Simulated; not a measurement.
# SiO+ (quartet): one geometry, many settings at distance Si1–O2 = 1.346 Å

Aim: run SiO+ (quartet) at one geometry under a spread of methods and options, and see what each costs and gives.

Method: the settings change from run to run; program: unnamed code, Gaussian basis.

19 further runs of the same task are left out: 12 that didn't finish, 7 set aside as unsound or not needed.

## (1) The system

The geometry derives from a PBE0/def2-TZVP stationary point (not a proven minimum). One bond is set to the value named and the two fragments are kept rigid.

2 atoms, charge 1, spin multiplicity 4.

Atoms are counted from 1 here; the program's logs count them from 0.

Bond lengths: Si1–O2 1.346 Å.

As a file:

```xyz
2
OSi
Si    0.0000    0.0000    0.0000
O     0.0000    0.0000    1.3460
```

## (2) HF/6-31G

Input file in.yaml:

```yaml
crystal:
  periodic: [false, false, false]
  atoms:
    - {symbol: Si, position_ang: [0.000000, 0.000000, 0.000000]}
    - {symbol: O, position_ang: [0.000000, 0.000000, 1.346000]}
basis:
  gaussian: {orbitals: 6-31G, point_charges: [{charge: -0.50, position_ang: [4.281, 0.548, 0.639]}]}
total_charge: 1
magnetization: {spin_polarized: false, initial_magnetization: 3}
hamiltonian: {xc: hf}
scf: {lower_state_search: off}
output: {orbitals: {seedname: orbitals}}
```

Command:

```
$ dft run in.yaml --threads 1 --pin off --events-out ev --progress --plain --max-ram 2393MiB
```

Standard output:

```text
Functional definition: HF
  name "HF"
  cite "Fock, Z. Phys. 61, 126 (1930) doi:10.1007/BF01340294"
  parent pbe
  exchange = exact_x
  correlation = 0
these checks for a lower state are left out or cut short: stability, starts, cluster_reference, orbital_swaps, neighbouring_geometries, increment
218 factors; integrals over basis functions are off by at most 1.1e-4 eV
mean field evaluation 1: about -9877.5869 eV, gradient 3.6e1 eV
mean field evaluation 2: about -9877.7573 eV, gradient 3.6e1 eV
mean field evaluation 4: about -9881.1402 eV, gradient 4.3e0 eV
mean field evaluation 8: about -9881.2960 eV, gradient 6.3e-1 eV
mean field evaluation 16: about -9881.6740 eV, gradient 2.4e-1 eV
mean field -9881.69936026 eV, -363.1457534331 hartree, gradient 9.1e-6 eV, S^2 3.750000; 0 other end points of the search recorded, 0 dependent functions left out
reference -9881.69936026 eV, -363.1457534331 hartree; 12, 9 occupied and 10, 13 virtual orbitals, 218 factors
Total energy: -9881.69936026 eV, -363.1457534331 hartree
Checks for a lower state left out: stability, starts, cluster_reference, orbital_swaps, neighbouring_geometries, increment
```

Wall time 0.09 s (1 thread of Intel Xeon 6975P-C, shared host).

## (3) NEVPT2(3,6)/6-31G

Input file in.yaml:

```yaml
crystal:
  periodic: [false, false, false]
  atoms:
    - {symbol: Si, position_ang: [0.000000, 0.000000, 0.000000]}
    - {symbol: O, position_ang: [0.000000, 0.000000, 1.346000]}
basis:
  gaussian: {orbitals: 6-31G}
total_charge: 1
magnetization: {spin_polarized: false, initial_magnetization: 3}
correlation: {method: sc_nevpt2, electrons: outside_noble_gas, active_space: {window: {electrons: 3, orbitals: 6}}}
```

Same command.

Standard output (excerpt; [...] marks lines left out):

```text
Functional definition: HF
  name "HF"
  cite "Fock, Z. Phys. 61, 126 (1930) doi:10.1007/BF01340294"
  parent pbe
[...]
218 factors; integrals over basis functions are off by at most 1.1e-4 eV
[...]
mean field -9880.00078974 eV, -363.0833321178 hartree, gradient 3.7e-6 eV, S^2 3.750000; 16 other end points of the search recorded, 0 dependent functions left out
reference -9880.00078974 eV, -363.0833321178 hartree; 12, 9 occupied and 10, 13 virtual orbitals, 218 factors
state -9880.02465930 eV, -363.0842093080 hartree
state -9880.02465930 eV, -363.0842093080 hartree; corrected -9882.68381478 eV, -363.1819314694 hartree
WARN: 1 active orbitals are nearly empty or full. The corrections depend on them more than the energy does, and are more stable in an active space without them
Total energy: -9882.68381478 eV, -363.1819314694 hartree
```

Wall time 1 s (1 thread of Intel Xeon 6975P-C, shared host).

From the report: 10 determinants; active occupations 1.00, 1.00, 1.00, 0.00, 0.00, 0.00. The report marks this result as in doubt.

## (4) CASSCF(5,7)/6-31G

in.yaml, as its differences from that of step 3:

```diff
@@ -9,2 +9,4 @@
 magnetization: {spin_polarized: false, initial_magnetization: 3}
-correlation: {method: sc_nevpt2, electrons: outside_noble_gas, active_space: {window: {electrons: 3, orbitals: 6}}}
+hamiltonian: {pseudopotentials: {relativity: scalar}}
+correlation: {active_space: {window: {electrons: 5, orbitals: 7}}}
+accuracy: high
```

Launched as before.

Standard output (excerpt; [...] marks lines left out):

```text
Functional definition: HF
  name "HF"
  cite "Fock, Z. Phys. 61, 126 (1930) doi:10.1007/BF01340294"
  parent pbe
[...]
408 factors; integrals over basis functions are off by at most 3.3e-9 eV
[...]
mean field -9896.17443523 eV, -363.6777026267 hartree, gradient 4.5e-8 eV, S^2 3.750000; 17 other end points of the search recorded, 0 dependent functions left out
reference -9896.17443523 eV, -363.6777026267 hartree; 12, 9 occupied and 10, 13 virtual orbitals, 408 factors
state -9897.25910763 eV, -363.7175636022 hartree
Total energy: -9897.25910763 eV, -363.7175636022 hartree
Relativity: scalar
```

Run time: 2.4 s. Hardware: 1 thread of Intel Xeon 6975P-C, shared host.

From the report: 245 determinants; active occupations 1.48, 1.48, 1.00, 0.51, 0.51, 0.01, 0.01.

## (5) CCSD on ROHF/cc-pVTZ-DK

Input file in.yaml:

```yaml
crystal:
  periodic: [false, false, false]
  atoms:
    - {symbol: Si, position_ang: [0.000000, 0.000000, 0.000000]}
    - {symbol: O, position_ang: [0.000000, 0.000000, 1.346000]}
basis:
  gaussian: {orbitals: cc-pVTZ-DK, point_charges: [{charge: 0.50, position_ang: [4.036, -0.451, -0.909]}]}
total_charge: 1
magnetization: {spin_polarized: false, initial_magnetization: 3}
correlation: {method: ccsd, electrons: outside_noble_gas}
```

The command is unchanged.

Standard output (excerpt; [...] marks lines left out):

```text
Functional definition: HF
  name "HF"
  cite "Fock, Z. Phys. 61, 126 (1930) doi:10.1007/BF01340294"
  parent pbe
[...]
393 factors; integrals over basis functions are off by at most 1.4e-3 eV
[...]
mean field -9901.05261597 eV, -363.8569724622 hartree, gradient 3.1e-6 eV, S^2 3.750000; 18 other end points of the search recorded, 0 dependent functions left out
[...]
determinant -9901.05261597 eV, -363.8569724622 hartree, with singles and doubles -9907.40501174 eV, -364.0904187013 hartree
determinant -9900.94454931 eV, -363.8530010857 hartree, with singles and doubles -9907.30356562 eV, -364.0866906251 hartree
determinant -9900.65896684 eV, -363.8425061238 hartree, with singles and doubles -9906.99575302 eV, -364.0753787205 hartree
determinant -9900.50493007 eV, -363.8368453770 hartree, with singles and doubles -9906.84565742 eV, -364.0698628092 hartree
determinant -9899.80284785 eV, -363.8110443312 hartree, with singles and doubles -9906.18095761 eV, -364.0454355416 hartree
determinant -9899.67271681 eV, -363.8062621035 hartree, with singles and doubles -9906.05670416 eV, -364.0408693115 hartree
determinant -9901.05261597 eV, -363.8569724622 hartree, with singles and doubles -9907.42932827 eV, -364.0913123172 hartree
determinant -9900.94454931 eV, -363.8530010857 hartree, with singles and doubles -9907.32860224 eV, -364.0876107036 hartree
determinant -9900.65896684 eV, -363.8425061238 hartree, with singles and doubles -9907.02172520 eV, -364.0763331806 hartree
6 core orbitals not correlated: weight in the atoms' cores, before any rotation towards them, 1.000 or more for the frozen orbitals, at most 0.000 for the correlated occupied ones
reference -9901.05261597 eV, -363.8569724622 hartree; 6, 3 occupied and 52, 55 virtual orbitals, 393 factors
second order -5.78906966 eV of doubles, -0.10013714 eV of singles
cycle   1  -6.37671312 eV  change   -8.1e-7 eV  update   3.6e-6
Total energy: -9907.42932909 eV, -364.0913123472 hartree
Relativity: scalar
```

Wall time 7.5 s (1 thread of Intel Xeon 6975P-C, shared host).

From the report: correlation -6.3767 eV; T1 0.024; largest double amplitude 0.07.

## (6) CCSDT(Q)/B on ROHF/6-31G

Input file in.yaml:

```yaml
crystal:
  periodic: [false, false, false]
  atoms:
    - {symbol: Si, position_ang: [0.000000, 0.000000, 0.000000]}
    - {symbol: O, position_ang: [0.000000, 0.000000, 1.346000]}
basis:
  gaussian: {orbitals: 6-31G}
total_charge: 1
magnetization: {spin_polarized: false, initial_magnetization: 3}
correlation: {method: ccsdt_q_b, electrons: outside_noble_gas, diis_vectors: 4}
scf: {omitted_lower_state_checks: [cluster_reference]}
output: {forces: true}
```

Same command.

Standard output (excerpt; [...] marks lines left out):

```text
Functional definition: HF
  name "HF"
  cite "Fock, Z. Phys. 61, 126 (1930) doi:10.1007/BF01340294"
  parent pbe
[...]
393 factors; integrals over basis functions are off by at most 4.8e-8 eV
[...]
mean field -9880.00091055 eV, -363.0833365576 hartree, gradient 2.6e-6 eV, S^2 3.750000; 17 other end points of the search recorded, 0 dependent functions left out
6 core orbitals not correlated: weight in the atoms' cores, before any rotation towards them, 1.000 or more for the frozen orbitals, at most 0.000 for the correlated occupied ones
reference -9880.00091055 eV, -363.0833365576 hartree; 6, 3 occupied and 10, 13 virtual orbitals, 393 factors
second order -2.63005929 eV of doubles, -0.02418726 eV of singles
cycle   1  -2.75156341 eV  change   -9.7e-2 eV  update   6.9e-2
[...]
cycle   9  -3.38714979 eV  change   -9.7e-8 eV  update   5.0e-8
perturbative correction -0.02330380 eV, -0.0008563989 hartree
WARN: these amplitudes may be one of several solutions (largest doubles amplitude 0.89, level shift 0.00 eV)
[...]
Total energy: -9883.41136414 eV, -363.2086684153 hartree
Atom 0 at     0.000000     0.000000     0.000000 Å, force     0.000000    -0.000000   -32.977342 eV/Å
Atom 1 at     0.000000     0.000000     1.346000 Å, force    -0.000000     0.000000    32.977342 eV/Å
Dipole moment:     0.000000    -0.000000    -0.612741 e Å
Checks for a lower state left out: cluster_reference
```

Run time: 11 s. Hardware: 1 thread of Intel Xeon 6975P-C, shared host.

From the report: correlation -3.4105 eV; T1 0.029; largest double amplitude 0.89. The report flags that the cluster equations may have other roots.

## (7) All runs side by side

Where basis and cores are those of an earlier FCI/6-31G run (-9883.4034 eV), and the state is the same kind, the miss against it is given. † marks a result that the program doubts.

```csv
level,correlated,functions,energy (eV),from FCI (meV),time
HF/6-31G (beside a point charge),,22,-9881.6994,,0.09 s
"NEVPT2(3,6)/6-31G †",outside noble gas,22,-9882.6838,719.6,1 s
"CASSCF(5,7)/6-31G (relativity set)",,22,-9897.2591,,2.4 s
CCSD on ROHF/cc-pVTZ-DK (beside a point charge),outside noble gas,64,-9907.4293,,7.5 s
CCSDT(Q)/B on ROHF/6-31G †,outside noble gas,22,-9883.4114,-8.0,11 s
```

## (8) Outcome

| quantity | value |
| --- | --- |
| runs | 5 |
| quickest | HF/6-31G (beside a point charge), 0.09 s |
| slowest | CCSDT(Q)/B on ROHF/6-31G †, 11 s |

**Reading.** Total energies in different bases, with other cores or another treatment of relativity can't be set against each other. CCSDT(Q)/B on ROHF/6-31G † took 122 times as long as HF/6-31G (beside a point charge); the jobs differ in more than the method. Among the correlated runs with a miss given, it spans -8 to +720 meV.
